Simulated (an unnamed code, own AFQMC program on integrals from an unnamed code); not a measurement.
# AlBCl (doublet): AFQMC on the coupled-cluster ladder at distance B1–Al2 = 1.938 Å, cc-pVDZ, part 2 of 2

unnamed code, Gaussian basis, and an in-house AFQMC program on its integrals; all values are calculated; cc-pVDZ, frozen cores. The steps go on from the part before.

## (12) Free-projection AFQMC, CISD trial on UHF

It reads the integrals that the CCSD(T) run on this determinant wrote.

Launch:

```console
$ afqmc ham --method free --trial cisd --walkers 60 --time-step 0.03 --max-blocks 80 --target-error 0.00043 --factor-cut 1e-05 --seed 3024 --times 0,0.21,0.42,0.81,1.2,1.8,2.4,3 --taylor-order 8
```

What it wrote:

```text
orbitals 39  electrons 7 6  factors 291 of 509
reference energy -726.02658905 Eh
CCSD correlation -0.24734751 Eh in 28 cycles, weight of the determinant in the CISD state 0.7612
repeat  energy at the last time / Eh  error
    10  -726.287643  0.001605
    20  -726.286529  0.001638
    30  -726.284766  0.001689
    40  -726.285478  0.001446
    50  -726.286239  0.001337
    60  -726.285337  0.001228
    70  -726.285037  0.001169
    80  -726.284893  0.001083
time / (1/Eh)  energy / Eh  error  mean overlap
  0.00  -726.273886  0.000329  1.3117
  0.21  -726.278332  0.000440  1.2948
  0.42  -726.280272  0.000396  1.2967
  0.81  -726.281650  0.000476  1.3110
  1.20  -726.282876  0.000520  1.3194
  1.80  -726.283377  0.000725  1.3392
  2.40  -726.283792  0.000826  1.3825
  3.00  -726.284893  0.001083  1.3865
energy -726.284893 +/- 0.001083 Eh
```

Hardware: 1 thread of Intel Xeon 6975P-C (Granite Rapids), shared host.

Energy -19763.2187 ± 0.0295 eV. Caveats: remainder of the start not in the error; start is not spin pure; error above the target.

## (13) CCSD(T) on ROHF

Input file in.yaml:

```yaml
crystal:
  periodic: [false, false, false]
  atoms:
    - {symbol: B, position_ang: [0.000000, 0.651684, -2.264315]}
    - {symbol: Al, position_ang: [0.000000, -0.534240, -0.731531]}
    - {symbol: Cl, position_ang: [0.000000, 0.207861, 1.247210]}
basis:
  gaussian: {orbitals: cc-pVDZ}
magnetization: {spin_polarized: false, initial_magnetization: 1}
correlation: {method: ccsd_t, electrons: outside_noble_gas, hamiltonian_folder: ham}
```

Launch:

```console
$ dft run in.yaml --threads 1 --pin off --events-out ev --progress --plain --max-ram 1382MiB
```

What it wrote, shortened:

```text
Functional definition: HF
  name "HF"
  cite "Fock, Z. Phys. 61, 126 (1930) doi:10.1007/BF01340294"
  parent pbe
[...]
509 factors; integrals over basis functions are off by at most 5.8e-4 eV
[...]
mean field -19755.03835751 eV, -725.9842691926 hartree, gradient 2.0e-8 eV, S^2 0.750000; 18 other end points of the search recorded, 0 dependent functions left out
[...]
determinant -19755.03835751 eV, -725.9842691926 hartree, with singles and doubles -19762.74518765 eV, -726.2674899763 hartree
determinant -19754.98665700 eV, -725.9823692340 hartree, with singles and doubles -19762.90236450 eV, -726.2732661189 hartree
determinant -19754.76998426 eV, -725.9744066574 hartree, with singles and doubles -19762.50467150 eV, -726.2586511707 hartree
determinant -19754.76821533 eV, -725.9743416507 hartree, with singles and doubles -19762.59807863 eV, -726.2620838194 hartree
[...]
determinant -19754.76821533 eV, -725.9743416507 hartree, with singles and doubles -19762.74154853 eV, -726.2673562410 hartree
[...]
determinant -19754.50858216 eV, -725.9648003075 hartree, with singles and doubles -19762.88493239 eV, -726.2726255009 hartree
determinant -19754.50858216 eV, -725.9648003075 hartree, with singles and doubles -19762.88990820 eV, -726.2728083584 hartree
unrestricted determinant -19756.18993944 eV, -726.0265890480 hartree, S^2 1.6498
11 core orbitals not correlated: weight in the atoms' cores, before any rotation towards them, 1.000 or more for the frozen orbitals, at most 0.000 for the correlated occupied ones
reference -19754.98665700 eV, -725.9823692340 hartree; 7, 6 occupied and 32, 33 virtual orbitals, 509 factors
second order -6.72653766 eV of doubles, -0.04682298 eV of singles
cycle   1  -7.92369186 eV  change    1.7e-6 eV  update   5.6e-6
perturbative correction -0.32726430 eV, -0.0120267413 hartree
Total energy: -19763.23761316 eV, -726.2855862801 hartree
```

It took 16 s on 1 thread of Intel Xeon 6975P-C (Granite Rapids), shared host.

From the report: correlation -8.2510 eV; T1 0.038; largest double amplitude 0.23.

This run also writes the integrals to the folder ham.

## (14) CCSDT(Q) on ROHF

Edit in.yaml of step 13 so:

```diff
@@ -9,2 +9,2 @@
 magnetization: {spin_polarized: false, initial_magnetization: 1}
-correlation: {method: ccsd_t, electrons: outside_noble_gas, hamiltonian_folder: ham}
+correlation: {method: ccsdt_q, electrons: outside_noble_gas}
```

Same command.

What it wrote, shortened:

```text
Functional definition: HF
  name "HF"
  cite "Fock, Z. Phys. 61, 126 (1930) doi:10.1007/BF01340294"
  parent pbe
[...]
945 factors; integrals over basis functions are off by at most 1.5e-7 eV
[...]
mean field -19755.03842933 eV, -725.9842718318 hartree, gradient 4.0e-8 eV, S^2 0.750000; 18 other end points of the search recorded, 0 dependent functions left out
[...]
determinant -19755.03842933 eV, -725.9842718318 hartree, with singles and doubles -19762.74527679 eV, -726.2674932522 hartree
determinant -19754.98672931 eV, -725.9823718913 hartree, with singles and doubles -19762.90245618 eV, -726.2732694883 hartree
determinant -19754.77005458 eV, -725.9744092418 hartree, with singles and doubles -19762.50475554 eV, -726.2586542591 hartree
determinant -19754.76828558 eV, -725.9743442323 hartree, with singles and doubles -19762.59816844 eV, -726.2620871201 hartree
[...]
determinant -19754.76828558 eV, -725.9743442323 hartree, with singles and doubles -19762.74163906 eV, -726.2673595679 hartree
determinant -19754.50865363 eV, -725.9648029341 hartree, with singles and doubles -19762.88502253 eV, -726.2726288135 hartree
determinant -19754.50865363 eV, -725.9648029341 hartree, with singles and doubles -19762.88999764 eV, -726.2728116452 hartree
unrestricted determinant -19756.19001988 eV, -726.0265920040 hartree, S^2 1.6498
11 core orbitals not correlated: weight in the atoms' cores, before any rotation towards them, 1.000 or more for the frozen orbitals, at most 0.000 for the correlated occupied ones
reference -19754.98672931 eV, -725.9823718913 hartree; 7, 6 occupied and 32, 33 virtual orbitals, 945 factors
second order -6.72656299 eV of doubles, -0.04682301 eV of singles
cycle   1  -7.47596022 eV  change   -7.0e-1 eV  update   1.2e-1
[...]
cycle  41  -8.30579200 eV  change   -1.3e-7 eV  update   1.2e-6
perturbative correction -0.02919894 eV, -0.0010730411 hartree
Total energy: -19763.32172025 eV, -726.2886771586 hartree
```

Wall time 62 s (1 thread of Intel Xeon 6975P-C (Granite Rapids), shared host); peak memory 0.64 GiB.

From the report: correlation -8.3350 eV; T1 0.032; largest double amplitude 0.28.

## (15) Phaseless AFQMC, CISD trial on ROHF

It reads the integrals that the CCSD(T) run on this determinant wrote.

Launch:

```console
$ afqmc ham --method phaseless --trial cisd --walkers 60 --populations 1 --least-time 40 --time-step 0.005 --steps-per-block 50 --equilibration-blocks 28 --max-blocks 300 --target-error 0.00043 --factor-cut 1e-05 --start spin_pure --seed 3796 --release-times 0.24,0.51,0.99,1.62,2.4 --release-step 0.03 --release-every 4 --taylor-order 6
```

What it wrote:

```text
orbitals 39  electrons 7 6  factors 291 of 509
reference energy -725.98236923 Eh
CCSD correlation -0.29118964 Eh in 22 cycles, weight of the determinant in the CISD state 0.7769
energy of the start -726.273558 Eh
 block  time / (1/Eh)  mean weight  energy / Eh
     1     0.250  1.0012  -726.267513
     2     0.500  0.9999  -726.267719
     3     0.750  1.0005  -726.271084
     4     1.000  1.0003  -726.272638
     5     1.250  0.9987  -726.273755
     6     1.500  0.9995  -726.275566
     7     1.750  0.9985  -726.275275
     8     2.000  1.0018  -726.279608
     9     2.250  1.0002  -726.287994
    10     2.500  1.0013  -726.279396
    17     4.250  0.9996  -726.289506
    25     6.250  0.9992  -726.293745
    33     8.250  1.0008  -726.291094
    41    10.250  1.0008  -726.280707
    49    12.250  1.0031  -726.285104
    57    14.250  0.9992  -726.287599
    65    16.250  0.9991  -726.287717
    73    18.250  1.0019  -726.279281
    81    20.250  0.9982  -726.276749
    89    22.250  0.9996  -726.284145
    97    24.250  1.0030  -726.285618
   105    26.250  0.9996  -726.284629
   113    28.250  0.9989  -726.278982
   121    30.250  1.0012  -726.288014
   129    32.250  1.0031  -726.286308
   137    34.250  1.0029  -726.282546
   145    36.250  1.0000  -726.298212
   153    38.250  0.9990  -726.287217
   161    40.250  1.0022  -726.287906
   169    42.250  1.0005  -726.279377
   177    44.250  1.0019  -726.291684
   185    46.250  0.9992  -726.288806
   193    48.250  1.0014  -726.289926
   201    50.250  0.9990  -726.282471
   209    52.250  1.0009  -726.286719
   217    54.250  1.0002  -726.277949
   225    56.250  1.0044  -726.295204
   233    58.250  1.0008  -726.285137
   241    60.250  1.0004  -726.283450
   249    62.250  0.9978  -726.284827
   257    64.250  0.9962  -726.291525
   265    66.250  1.0009  -726.285620
   273    68.250  1.0023  -726.284100
   281    70.250  0.9997  -726.286093
   289    72.250  1.0009  -726.291288
   297    74.250  1.0011  -726.292034
   305    76.250  0.9988  -726.299421
   313    78.250  1.0012  -726.284689
   321    80.250  1.0014  -726.291120
blocks merged  error / Eh  count
     1  0.000365  300
     2  0.000444  150
     4  0.000523  75
     8  0.000583  37
    16  0.000575  18
    32  0.000641  9
released: time / (1/Eh)  energy / Eh  error  mean overlap
  0.24  -726.285126  0.000752  1.0106
  0.51  -726.286248  0.000870  1.0094
  0.99  -726.287154  0.000699  1.0069
  1.62  -726.286714  0.001150  1.0127
  2.40  -726.287830  0.001226  0.9783
energy -726.285914 +/- 0.000583 Eh
```

Energy -19763.2465 ± 0.0159 eV. Caveats: constraint bias not in the error.

## (16) Phaseless AFQMC, single-determinant trial on ROHF

It reads the integrals that the CCSD(T) run on this determinant wrote.

Launch:

```console
$ afqmc ham --method phaseless --trial hf --walkers 120 --populations 1 --least-time 40 --time-step 0.005 --steps-per-block 20 --equilibration-blocks 112 --max-blocks 600 --target-error 0.00129 --factor-cut 1e-05 --start spin_pure --seed 8771 --taylor-order 6
```

What it wrote:

```text
orbitals 39  electrons 7 6  factors 291 of 509
reference energy -725.98236923 Eh
CCSD correlation -0.29118964 Eh in 22 cycles, weight of the determinant in the CISD state 0.7769
energy of the start -725.982369 Eh
 block  time / (1/Eh)  mean weight  energy / Eh
     1     0.100  0.9996  -726.032652
     2     0.200  1.0004  -726.078612
     3     0.300  1.0008  -726.115341
     4     0.400  1.0041  -726.137881
     5     0.500  1.0005  -726.152483
     6     0.600  1.0003  -726.171826
     7     0.700  1.0007  -726.181543
     8     0.800  1.0016  -726.189010
     9     0.900  0.9999  -726.194099
    10     1.000  1.0002  -726.208624
    18     1.800  0.9997  -726.254258
    35     3.500  1.0009  -726.292954
    52     5.200  1.0007  -726.286213
    69     6.900  1.0001  -726.266981
    86     8.600  1.0008  -726.302708
   103    10.300  1.0002  -726.280127
   120    12.000  1.0018  -726.294715
   137    13.700  0.9998  -726.274501
   154    15.400  1.0001  -726.290361
   171    17.100  0.9986  -726.271616
   188    18.800  1.0005  -726.265150
   205    20.500  1.0004  -726.283352
   222    22.200  1.0011  -726.278055
   239    23.900  1.0018  -726.292018
   256    25.600  1.0010  -726.292153
   273    27.300  0.9986  -726.298531
   290    29.000  0.9999  -726.280062
   307    30.700  1.0008  -726.284747
   324    32.400  0.9997  -726.267571
   341    34.100  1.0000  -726.276951
   358    35.800  1.0001  -726.252389
   375    37.500  1.0002  -726.258373
   392    39.200  1.0006  -726.237709
   409    40.900  0.9991  -726.309109
   426    42.600  0.9978  -726.261575
   443    44.300  1.0000  -726.271499
   460    46.000  1.0011  -726.275172
   477    47.700  1.0015  -726.281343
   494    49.400  0.9982  -726.280534
   511    51.100  1.0003  -726.292872
   528    52.800  0.9991  -726.301792
   545    54.500  0.9980  -726.287489
   562    56.200  0.9993  -726.297633
   579    57.900  1.0003  -726.274358
   596    59.600  1.0008  -726.248555
   613    61.300  1.0007  -726.270084
   630    63.000  1.0002  -726.268940
   647    64.700  0.9995  -726.282528
   664    66.400  1.0000  -726.278203
   681    68.100  0.9988  -726.282216
   698    69.800  1.0010  -726.276455
blocks merged  error / Eh  count
     1  0.000801  600
     2  0.001024  300
     4  0.001274  150
     8  0.001612  75
    16  0.001778  37
    32  0.001864  18
    64  0.002393  9
energy -726.277833 +/- 0.001864 Eh
```

Hardware: 1 thread of Intel Xeon 6975P-C (Granite Rapids), shared host.

Energy -19763.0266 ± 0.0507 eV. Caveats: constraint bias not in the error. The error still grows with block length (0.0484 to 0.0651 eV), so the bar may be too small.

## (17) Free-projection AFQMC, CISD trial on ROHF

It reads the integrals that the CCSD(T) run on this determinant wrote.

Launch:

```console
$ afqmc ham --method free --trial cisd --walkers 60 --time-step 0.03 --max-blocks 80 --target-error 0.00043 --factor-cut 1e-05 --seed 3024 --times 0,0.21,0.42,0.81,1.2,1.8,2.4,3 --taylor-order 8
```

What it wrote:

```text
orbitals 39  electrons 7 6  factors 291 of 509
reference energy -725.98236923 Eh
CCSD correlation -0.29118964 Eh in 22 cycles, weight of the determinant in the CISD state 0.7769
repeat  energy at the last time / Eh  error
    10  -726.286976  0.001964
    20  -726.286051  0.002127
    30  -726.285341  0.001631
    40  -726.285819  0.001336
    50  -726.287339  0.001292
    60  -726.287369  0.001206
    70  -726.287179  0.001105
    80  -726.287239  0.001024
time / (1/Eh)  energy / Eh  error  mean overlap
  0.00  -726.272972  0.000319  1.2843
  0.21  -726.278105  0.000372  1.2777
  0.42  -726.280743  0.000390  1.2781
  0.81  -726.283292  0.000469  1.2899
  1.20  -726.284665  0.000500  1.3059
  1.80  -726.285241  0.000637  1.3341
  2.40  -726.286799  0.000642  1.3633
  3.00  -726.287239  0.001024  1.3663
energy -726.287239 +/- 0.001024 Eh
```

Energy -19763.2826 ± 0.0279 eV. Caveats: remainder of the start not in the error; error above the target.

## (18) AFQMC on the ladder

On the UHF determinant, counted from CCSDT(Q) (a yardstick, not exact):

| level | energy (eV) | from CCSDT(Q) (kcal/mol) | statistical error (kcal/mol) |
| --- | --- | --- | --- |
| HF | -19756.1899 | +164.53 |  |
| MP2 | -19761.8040 | +35.07 |  |
| CCSD | -19762.9206 | +9.32 |  |
| CCSD(T) | -19763.1580 | +3.84 |  |
| CCSDT(Q) | -19763.3246 | 0.00 |  |
| Phaseless AFQMC, CISD trial, step 0.005, 60 walkers | -19763.2942 | +0.70 | 0.49 |
| Phaseless AFQMC, single-determinant trial, step 0.005, 120 walkers | -19763.3521 | -0.63 | 1.32 |
| Free-projection AFQMC, CISD trial, step 0.03, 60 walkers | -19763.2187 | +2.44 | 0.68 |

On the ROHF determinant, counted from CCSDT(Q) (a yardstick, not exact):

| level | energy (eV) | from CCSDT(Q) (kcal/mol) | statistical error (kcal/mol) |
| --- | --- | --- | --- |
| HF | -19754.9867 | +192.21 |  |
| MP2 | -19761.7600 | +36.01 |  |
| CCSD | -19762.9103 | +9.49 |  |
| CCSD(T) | -19763.2376 | +1.94 |  |
| CCSDT(Q) | -19763.3217 | 0.00 |  |
| Phaseless AFQMC, CISD trial, step 0.005, 60 walkers | -19763.2465 | +1.73 | 0.37 |
| Phaseless AFQMC, single-determinant trial, step 0.005, 120 walkers | -19763.0266 | +6.80 | 1.17 |
| Free-projection AFQMC, CISD trial, step 0.03, 60 walkers | -19763.2826 | +0.90 | 0.64 |

The functionals' totals stand on their own zeros and serve differences with other points: PBE -19782.542 eV; r2SCAN -19790.595 eV; PBE0 -19784.297 eV; B3LYP -19793.444 eV; wB97M-V -19791.052 eV; B2PLYP -19784.358 eV.

## (19) Summary of results

The summary covers parts 1 to 2.

| quantity | value |
| --- | --- |
| CCSD(T) on UHF from CCSDT(Q) | +3.84 kcal/mol |
| Phaseless AFQMC, CISD trial on UHF from CCSDT(Q) | +0.70 ± 0.49 kcal/mol |
| Phaseless AFQMC, single-determinant trial on UHF from CCSDT(Q) | -0.63 ± 1.32 kcal/mol |
| Free-projection AFQMC, CISD trial on UHF from CCSDT(Q) | +2.44 ± 0.68 kcal/mol |
| CCSD(T) on ROHF from CCSDT(Q) | +1.94 kcal/mol |
| Phaseless AFQMC, CISD trial on ROHF from CCSDT(Q) | +1.73 ± 0.37 kcal/mol |
| Phaseless AFQMC, single-determinant trial on ROHF from CCSDT(Q) | +6.80 ± 1.17 kcal/mol |
| Free-projection AFQMC, CISD trial on ROHF from CCSDT(Q) | +0.90 ± 0.64 kcal/mol |

**Reading.** On UHF the phaseless walk with the CISD trial lies +0.70 kcal/mol from CCSDT(Q), within three error bars. Free projection has no constraint; at the last time it gives +2.44 ± 0.68 kcal/mol, and from a start that isn't spin pure other spins can mix in. On ROHF the phaseless walk with the CISD trial lies +1.73 kcal/mol from CCSDT(Q), 5 times its error bar. A single-determinant trial moves the result by +5.07 kcal/mol. Free projection has no constraint; at the last time it gives +0.90 ± 0.64 kcal/mol. Error bars are statistical and leave out the constraint, the time step and what remains of the start.
